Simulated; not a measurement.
ZrSe$_{2}$ (CdI2 type): measured values beside static-lattice DFT from the program (plane waves, PAW), each functional on its own relaxed cell.

Basis and source of the measured values:
- a, c: temperature not stated; as given in Torbjörn Björkman, The Journal of Chemical Physics (2014), arXiv:1406.2436
- gap: fundamental, indirect; temperature not stated; sources disagree; as given in Miłosz Rybak, Tomasz Woźniak, Magdalena Birowska et al., Nanomaterials (2022), arXiv:2210.12074

```json
[
 {"quantity": "a (Å)", "measured": "3.770", "LDA": "___", "PBE": "3.801", "PBE+D3(BJ)": "3.736"},
 {"quantity": "c (Å)", "measured": "6.122", "LDA": "___", "PBE": "6.890", "PBE+D3(BJ)": "6.035"},
 {"quantity": "gap (eV)", "measured": "1.18", "LDA": "___", "PBE": "0.42", "PBE+D3(BJ)": "0.00"}
]
```

Problem. Fill in the missing entries.

Solution. 
- a (Å), LDA: 3.694
- c (Å), LDA: 5.947
- gap (eV), LDA: 0.00

Where the basis is not the static lattice, differences also hold thermal and zero-point effects, which the calculations leave out.

Weakly bound layers, chains or molecules computed without a dispersion correction, so cells and soft constants are ill determined: ZrSe2, CdI2 type with LDA; ZrSe2, CdI2 type with PBE. All cells were relaxed under the symmetry of their starts (and spin orders); stability against distortions was not tested throughout. Rows with no word on spin ran without spin polarisation. Scalar-relativistic: spin–orbit coupling is off unless named, which matters more the heavier the elements.

Potentials: the later of the program's two PAW sets.

The program is a plane-wave DFT code.
